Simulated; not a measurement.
**LiMg− (triplet): one geometry, many settings at distance Li1–Mg2 = 7.916 Å**

What do other methods and options give for LiMg− (triplet) at this geometry, and how long do they take?

Method: the settings change from run to run; program: unnamed code, Gaussian basis.

38 further runs of the same task are left out: 21 for a known fault of the program, 10 that didn't finish, 7 set aside as unsound or not needed.

## (1) What is computed

The geometry derives from a PBE0/def2-TZVPD stationary point (not a proven minimum). One bond is set to the value named and the two fragments are kept rigid.

2 atoms, charge -1, spin multiplicity 3.

Atoms are counted from 1 here; the program's logs count them from 0.

No contacts short enough for the rule that draws bonds.

## (2) CCSDT(Q)/B on UHF/def2-mTZVP

File in.yaml:

```yaml
crystal:
  periodic: [false, false, false]
  atoms:
    - {symbol: Li, position_ang: [0.000000, 0.000000, 0.000000]}
    - {symbol: Mg, position_ang: [0.000000, 0.000000, 7.916000]}
basis:
  gaussian: {orbitals: def2-mTZVP}
total_charge: -1
magnetization: {spin_polarized: true, initial_magnetization: 2}
correlation: {method: ccsdt_q_b, electrons: valence}
```

Launch:

```bash
$ dft run in.yaml --threads 1 --pin off --events-out ev --progress --plain --max-ram 2393MiB
```

Standard output:

```text
Functional definition: HF
  name "HF"
  cite "Fock, Z. Phys. 61, 126 (1930) doi:10.1007/BF01340294"
  parent pbe
  exchange = exact_x
  correlation = 0
359 factors; integrals over basis functions are off by at most 3.2e-7 eV
mean field evaluation 1: about -5630.0308 eV, gradient 3.5e0 eV
mean field evaluation 2: about -5630.0476 eV, gradient 3.4e0 eV
mean field evaluation 4: about -5630.3446 eV, gradient 5.2e-1 eV
mean field evaluation 8: about -5630.3605 eV, gradient 7.7e-2 eV
mean field evaluation 16: about -5630.4413 eV, gradient 2.0e-1 eV
mean field evaluation 32: about -5630.3610 eV, gradient 7.8e-2 eV
mean field evaluation 64: about -5630.3980 eV, gradient 3.9e-1 eV
mean field evaluation 96: about -5630.4425 eV, gradient 3.1e-3 eV
mean field evaluation 128: about -5630.4429 eV, gradient 1.4e-1 eV
mean field evaluation 160: about -5629.8557 eV, gradient 1.8e0 eV
mean field evaluation 192: about -5630.4956 eV, gradient 2.4e-1 eV
mean field evaluation 224: about -5630.3452 eV, gradient 2.0e-2 eV
mean field evaluation 256: about -5628.6095 eV, gradient 1.4e-2 eV
mean field evaluation 288: about -5628.0899 eV, gradient 2.5e0 eV
mean field evaluation 320: about -5627.9732 eV, gradient 8.4e-3 eV
mean field evaluation 352: about -5630.4402 eV, gradient 3.7e-2 eV
mean field evaluation 384: about -5629.4879 eV, gradient 8.1e-1 eV
mean field evaluation 416: about -5628.6096 eV, gradient 7.9e-4 eV
mean field evaluation 448: about -5628.4023 eV, gradient 5.6e-1 eV
mean field evaluation 480: about -5628.3331 eV, gradient 1.9e-1 eV
mean field evaluation 512: about -5627.9070 eV, gradient 6.3e-1 eV
mean field evaluation 544: about -5629.8089 eV, gradient 9.1e-1 eV
mean field evaluation 576: about -5628.5696 eV, gradient 2.5e-2 eV
mean field evaluation 608: about -5627.9378 eV, gradient 7.6e-1 eV
mean field evaluation 640: about -5630.3516 eV, gradient 5.2e-2 eV
mean field evaluation 672: about -5628.6096 eV, gradient 3.2e-3 eV
mean field evaluation 704: about -5628.5698 eV, gradient 1.5e-3 eV
mean field evaluation 736: about -5628.3422 eV, gradient 1.9e-1 eV
mean field evaluation 768: about -5628.1287 eV, gradient 2.5e0 eV
mean field evaluation 800: about -5627.9745 eV, gradient 9.7e-2 eV
mean field evaluation 832: about -5627.2852 eV, gradient 3.9e0 eV
mean field evaluation 864: about -5629.5092 eV, gradient 2.8e-1 eV
mean field -5630.44254336 eV, -206.9149470175 hartree, gradient 5.7e-6 eV, S^2 2.000037; 24 other end points of the search recorded, 0 dependent functions left out
determinant -5630.44254336 eV, -206.9149470175 hartree, with singles and doubles -5633.52101780 eV, -207.0280788664 hartree
determinant -5630.43174803 eV, -206.9145502963 hartree, with singles and doubles -5633.50086895 eV, -207.0273384098 hartree
determinant -5630.34464689 eV, -206.9113493886 hartree, with singles and doubles -5633.42460223 eV, -207.0245356597 hartree
determinant -5629.51160075 eV, -206.8807355076 hartree, with singles and doubles -5632.65160761 eV, -206.9961286312 hartree
determinant -5628.60956327 eV, -206.8475862416 hartree, with singles and doubles -5631.35378386 eV, -206.9484344881 hartree
determinant -5628.56981859 eV, -206.8461256517 hartree, with singles and doubles -5631.31398060 eV, -206.9469717454 hartree
determinant -5628.33915175 eV, -206.8376488014 hartree, with singles and doubles -5631.16096106 eV, -206.9413483810 hartree
determinant -5628.33911264 eV, -206.8376473641 hartree, with singles and doubles -5631.16093407 eV, -206.9413473890 hartree
determinant -5628.30297465 eV, -206.8363193178 hartree, with singles and doubles -5631.02611448 eV, -206.9363928605 hartree
determinant -5627.97320350 eV, -206.8242004513 hartree, with singles and doubles -5630.75249916 eV, -206.9263376829 hartree
determinant -5630.44254336 eV, -206.9149470175 hartree, with singles and doubles -5633.52122763 eV, -207.0280865774 hartree
determinant -5630.43174803 eV, -206.9145502963 hartree, with singles and doubles -5633.50087627 eV, -207.0273386787 hartree
determinant -5630.34464689 eV, -206.9113493886 hartree, with singles and doubles -5633.42332258 eV, -207.0244886332 hartree
1 core orbitals not correlated: weight in the atoms' cores, before any rotation towards them, 1.000 or more for the frozen orbitals, at most 0.000 for the correlated occupied ones
reference -5630.44254336 eV, -206.9149470175 hartree; 8, 6 occupied and 13, 15 virtual orbitals, 359 factors
second order -2.74873570 eV of doubles, -0.00000000 eV of singles
cycle   1  -2.94980225 eV  change   -2.0e-1 eV  update   5.3e-2
cycle   2  -3.11303633 eV  change   -1.6e-1 eV  update   2.5e-2
cycle   3  -3.10925514 eV  change    3.8e-3 eV  update   9.6e-3
cycle   4  -3.10626860 eV  change    3.0e-3 eV  update   6.1e-3
cycle   5  -3.11072622 eV  change   -4.5e-3 eV  update   4.2e-3
cycle   6  -3.11070500 eV  change    2.1e-5 eV  update   2.4e-3
cycle   7  -3.10944872 eV  change    1.3e-3 eV  update   1.8e-3
cycle   8  -3.10947027 eV  change   -2.2e-5 eV  update   1.8e-3
cycle   9  -3.11068368 eV  change   -1.2e-3 eV  update   1.6e-3
cycle  10  -3.11107732 eV  change   -3.9e-4 eV  update   7.7e-4
cycle  11  -3.11101836 eV  change    5.9e-5 eV  update   3.3e-4
cycle  12  -3.11081367 eV  change    2.0e-4 eV  update   1.7e-4
cycle  13  -3.11097101 eV  change   -1.6e-4 eV  update   8.2e-5
cycle  14  -3.11095271 eV  change    1.8e-5 eV  update   4.9e-5
cycle  15  -3.11096798 eV  change   -1.5e-5 eV  update   2.9e-5
cycle  16  -3.11095697 eV  change    1.1e-5 eV  update   1.7e-5
cycle  17  -3.11095129 eV  change    5.7e-6 eV  update   8.6e-6
cycle  18  -3.11095813 eV  change   -6.8e-6 eV  update   4.1e-6
cycle  19  -3.11095742 eV  change    7.1e-7 eV  update   2.7e-6
cycle  20  -3.11095702 eV  change    4.0e-7 eV  update   1.7e-6
perturbative correction 0.00152321 eV, 0.0000559768 hartree
Total energy: -5633.55197717 eV, -207.0292166024 hartree
```

Wall time 7 s (1 thread of Arm Neoverse V2, shared host).

From the report: ⟨S²⟩ of the determinant 2.000 (pure triplet: 2.00); correlation -3.1094 eV; T1 0.029; largest double amplitude 0.11.

## (3) CCSD(T) on UHF/cc-pVTZ

File in.yaml:

```yaml
crystal:
  periodic: [false, false, false]
  atoms:
    - {symbol: Li, position_ang: [0.000000, 0.000000, 0.000000]}
    - {symbol: Mg, position_ang: [0.000000, 0.000000, 7.916000]}
basis:
  gaussian: {orbitals: cc-pVTZ}
total_charge: -1
magnetization: {spin_polarized: true, initial_magnetization: 2}
correlation: {method: ccsd_t, electrons: outside_noble_gas}
accuracy: high
output: {forces: true}
```

The command is unchanged.

Standard output (excerpt; [...] marks lines left out):

```text
Functional definition: HF
  name "HF"
  cite "Fock, Z. Phys. 61, 126 (1930) doi:10.1007/BF01340294"
  parent pbe
[...]
708 factors; integrals over basis functions are off by at most 3.7e-9 eV
[...]
mean field -5633.64587539 eV, -207.0326672984 hartree, gradient 2.3e-8 eV, S^2 2.003976; 19 other end points of the search recorded, 0 dependent functions left out
determinant -5633.64587539 eV, -207.0326672984 hartree, with singles and doubles -5634.73542983 eV, -207.0727076854 hartree
determinant -5633.58375803 eV, -207.0303845274 hartree, with singles and doubles -5634.64919224 eV, -207.0695385123 hartree
determinant -5632.99058803 eV, -207.0085859321 hartree, with singles and doubles -5634.21617489 eV, -207.0536254182 hartree
determinant -5632.27297260 eV, -206.9822140511 hartree, with singles and doubles -5632.56326397 eV, -206.9928820626 hartree
[...]
determinant -5633.58375803 eV, -207.0303845274 hartree, with singles and doubles -5634.60785457 eV, -207.0680193811 hartree
6 core orbitals not correlated: weight in the atoms' cores, before any rotation towards them, 1.000 or more for the frozen orbitals, at most 0.000 for the correlated occupied ones
reference -5633.64587539 eV, -207.0326672984 hartree; 3, 1 occupied and 55, 57 virtual orbitals, 708 factors
second order -0.71515821 eV of doubles, -0.00000000 eV of singles
cycle   1  -1.05077805 eV  change   -4.6e-7 eV  update   2.0e-6
[...]
cycle  18  -1.05077784 eV  change   3.1e-11 eV  update  4.5e-10
perturbative correction -0.00954658 eV, -0.0003508304 hartree
[...]
Total energy: -5634.70619982 eV, -207.0716335023 hartree
Atom 0 at     0.000000     0.000000     0.000000 Å, force    -0.000000     0.000000     0.051341 eV/Å
Atom 1 at     0.000000     0.000000     7.916000 Å, force     0.000000    -0.000000    -0.051341 eV/Å
Dipole moment:    -0.000000     0.000000     4.349778 e Å
```

Run time: 18 s. Hardware: 1 thread of Arm Neoverse V2, shared host; peak memory 0.36 GiB.

From the report: ⟨S²⟩ of the determinant 2.004 (pure triplet: 2.00); correlation -1.0603 eV; T1 0.047; largest double amplitude 0.09.

## (4) BCCD(T)/aug-cc-pVDZ

File in.yaml:

```yaml
crystal:
  periodic: [false, false, false]
  atoms:
    - {symbol: Li, position_ang: [0.000000, 0.000000, 0.000000]}
    - {symbol: Mg, position_ang: [0.000000, 0.000000, 7.916000]}
basis:
  gaussian: {orbitals: aug-cc-pVDZ}
total_charge: -1
magnetization: {spin_polarized: true, initial_magnetization: 2}
hamiltonian: {xc: {name: B3LYP}}
correlation: {method: bccd_t, electrons: outside_noble_gas}
scf: {lower_state_search: off}
```

The command is unchanged.

Standard output (excerpt; [...] marks lines left out):

```text
Functional definition: B3LYP
  name "B3LYP"
  cite "Stephens, Devlin, Chabalowski & Frisch, J. Phys. Chem. 98, 11623 (1994) doi:10.1021/j100096a001"
  cite "Becke, Phys. Rev. A 38, 3098 (1988) doi:10.1103/PhysRevA.38.3098"
  cite "Lee, Yang & Parr, Phys. Rev. B 37, 785 (1988) doi:10.1103/PhysRevB.37.785"
  cite "Vosko, Wilk & Nusair, Can. J. Phys. 58, 1200 (1980) doi:10.1139/p80-159"
[...]
461 factors; integrals over basis functions are off by at most 1.7e-4 eV
[...]
mean field -5648.70417297 eV, -207.5860495275 hartree, gradient 6.3e-6 eV, S^2 2.000628; 0 other end points of the search recorded, 0 dependent functions left out
6 core orbitals not correlated: weight in the atoms' cores, before any rotation towards them, 1.000 or more for the frozen orbitals, at most 0.000 for the correlated occupied ones
reference -5633.41476463 eV, -207.0241741346 hartree; 3, 1 occupied and 41, 43 virtual orbitals, 461 factors
second order -0.73357917 eV of doubles, -0.08597174 eV of singles
cycle   1  -1.01892888 eV  change   -2.2e-1 eV  update   7.7e-2
[...]
cycle  17  -1.19038109 eV  change    2.0e-6 eV  update   4.1e-6
perturbative correction -0.00702505 eV, -0.0002581660 hartree
WARN: these amplitudes may be one of several solutions (largest doubles amplitude 0.10, level shift 0.23 eV)
Total energy: -5634.61217078 eV, -207.0681779988 hartree
Checks for a lower state left out: stability, starts, cluster_reference, orbital_swaps, neighbouring_geometries, increment
```

It took 1.8 s on 1 thread of Arm Neoverse V2, shared host.

From the report: ⟨S²⟩ of the determinant 2.001 (pure triplet: 2.00); correlation -1.1974 eV; largest double amplitude 0.10. The report flags that the cluster equations may have other roots.

## (5) CCSD(T) on UHF/STO-3G

File in.yaml:

```yaml
crystal:
  periodic: [false, false, false]
  atoms:
    - {symbol: Li, position_ang: [0.000000, 0.000000, 0.000000]}
    - {symbol: Mg, position_ang: [0.000000, 0.000000, 7.916000]}
basis:
  gaussian: {orbitals: STO-3G}
total_charge: -1
magnetization: {spin_polarized: true, initial_magnetization: 2}
correlation: {method: ccsd_t, electrons: all}
output: {forces: true}
```

Same command.

Standard output (excerpt; [...] marks lines left out):

```text
Functional definition: HF
  name "HF"
  cite "Fock, Z. Phys. 61, 126 (1930) doi:10.1007/BF01340294"
  parent pbe
[...]
140 factors; integrals over basis functions are off by at most 5.9e-5 eV
[...]
mean field -5556.37230332 eV, -204.1929159026 hartree, gradient 1.1e-10 eV, S^2 2.000000; 12 other end points of the search recorded, 0 dependent functions left out
determinant -5556.37230332 eV, -204.1929159026 hartree, with singles and doubles -5557.81476213 eV, -204.2459252863 hartree
determinant -5556.37166434 eV, -204.1928924204 hartree, with singles and doubles -5557.81433029 eV, -204.2459094165 hartree
determinant -5553.04117068 eV, -204.0704990358 hartree, with singles and doubles -5554.49004572 eV, -204.1237442116 hartree
determinant -5553.04054965 eV, -204.0704762137 hartree, with singles and doubles -5554.48960141 eV, -204.1237278836 hartree
determinant -5556.37230332 eV, -204.1929159026 hartree, with singles and doubles -5557.81473737 eV, -204.2459243763 hartree
determinant -5556.37166434 eV, -204.1928924204 hartree, with singles and doubles -5557.81430478 eV, -204.2459084788 hartree
reference -5556.37230332 eV, -204.1929159026 hartree; 9, 7 occupied and 5, 7 virtual orbitals, 140 factors
second order -1.03171991 eV of doubles, -0.00000000 eV of singles
cycle   1  -1.44242397 eV  change    1.0e-5 eV  update   2.4e-6
[...]
cycle   9  -1.44241729 eV  change    2.3e-9 eV  update   1.6e-9
perturbative correction -0.02553788 eV, -0.0009384999 hartree
[...]
the multipliers restart with 30 DIIS vectors
Total energy: -5557.84025850 eV, -204.2468622603 hartree
Atom 0 at     0.000000     0.000000     0.000000 Å, force    -0.000000     0.000000     0.001734 eV/Å
Atom 1 at     0.000000     0.000000     7.916000 Å, force    -0.000000    -0.000000    -0.001734 eV/Å
Dipole moment:    -0.000000     0.000000     6.307447 e Å
```

Run time: 1.8 s. Hardware: 1 thread of Arm Neoverse V2, shared host.

From the report: ⟨S²⟩ of the determinant 2.000 (pure triplet: 2.00); correlation -1.4680 eV; T1 0.002; largest double amplitude 0.13.

## (6) CCSDTQ on UHF/def2-mTZVP

in.yaml, as its differences from that of step 5:

```diff
@@ -6,6 +6,6 @@
 basis:
-  gaussian: {orbitals: STO-3G}
+  gaussian: {orbitals: def2-mTZVP}
 total_charge: -1
 magnetization: {spin_polarized: true, initial_magnetization: 2}
-correlation: {method: ccsd_t, electrons: all}
+correlation: {method: ccsdtq, electrons: outside_noble_gas}
 output: {forces: true}
```

The command is unchanged.

Standard output (excerpt; [...] marks lines left out):

```text
Functional definition: HF
  name "HF"
  cite "Fock, Z. Phys. 61, 126 (1930) doi:10.1007/BF01340294"
  parent pbe
[...]
359 factors; integrals over basis functions are off by at most 3.2e-7 eV
[...]
mean field -5630.44254336 eV, -206.9149470175 hartree, gradient 5.7e-6 eV, S^2 2.000037; 24 other end points of the search recorded, 0 dependent functions left out
determinant -5630.44254336 eV, -206.9149470175 hartree, with singles and doubles -5631.09899838 eV, -206.9390712944 hartree
determinant -5630.43174803 eV, -206.9145502963 hartree, with singles and doubles -5631.07976918 eV, -206.9383646342 hartree
determinant -5630.34464689 eV, -206.9113493886 hartree, with singles and doubles -5631.00897686 eV, -206.9357630648 hartree
determinant -5629.51160075 eV, -206.8807355076 hartree, with singles and doubles -5630.23839622 eV, -206.9074447486 hartree
[...]
determinant -5630.43174803 eV, -206.9145502963 hartree, with singles and doubles -5631.07834877 eV, -206.9383124354 hartree
determinant -5630.34464689 eV, -206.9113493886 hartree, with singles and doubles -5631.00801390 eV, -206.9357276765 hartree
6 core orbitals not correlated: weight in the atoms' cores, before any rotation towards them, 1.000 or more for the frozen orbitals, at most 0.000 for the correlated occupied ones
reference -5630.44254336 eV, -206.9149470175 hartree; 3, 1 occupied and 13, 15 virtual orbitals, 359 factors
second order -0.40945504 eV of doubles, -0.00000000 eV of singles
cycle   1  -0.55657415 eV  change   -1.5e-1 eV  update   5.1e-2
[...]
cycle   8  -0.65728692 eV  change   -1.1e-9 eV  update   3.8e-9
[...]
Total energy: -5631.09983028 eV, -206.9391018664 hartree
Atom 0 at     0.000000     0.000000     0.000000 Å, force    -0.000000    -0.000000     0.052814 eV/Å
Atom 1 at     0.000000     0.000000     7.916000 Å, force    -0.000000     0.000000    -0.052814 eV/Å
Dipole moment:     0.000000     0.000000     6.101660 e Å
```

It took 67 s on 1 thread of Arm Neoverse V2, shared host; peak memory 0.36 GiB.

From the report: ⟨S²⟩ of the determinant 2.000 (pure triplet: 2.00); correlation -0.6573 eV; T1 0.059; largest double amplitude 0.11.

## (7) The runs in one table

 † marks a result that the program doubts.

| level | correlated | functions | energy (eV) | time |
| --- | --- | --- | --- | --- |
| CCSDT(Q)/B on UHF/def2-mTZVP | valence | 22 | -5633.5520 | 7 s |
| CCSD(T) on UHF/cc-pVTZ | outside noble gas | 64 | -5634.7062 | 18 s |
| BCCD(T)/aug-cc-pVDZ (on B3LYP orbitals) † | outside noble gas | 50 | -5634.6122 | 1.8 s |
| CCSD(T) on UHF/STO-3G | all | 14 | -5557.8403 | 1.8 s |
| CCSDTQ on UHF/def2-mTZVP | outside noble gas | 22 | -5631.0998 | 67 s |

## (8) What came out

| quantity | value |
| --- | --- |
| runs | 5 |
| quickest | CCSD(T) on UHF/STO-3G, 1.8 s |
| slowest | CCSDTQ on UHF/def2-mTZVP, 67 s |

What this shows: Total energies in different bases, with other cores or another treatment of relativity can't be set against each other. CCSDTQ on UHF/def2-mTZVP took 38 times as long as CCSD(T) on UHF/STO-3G; the jobs differ in more than the method.
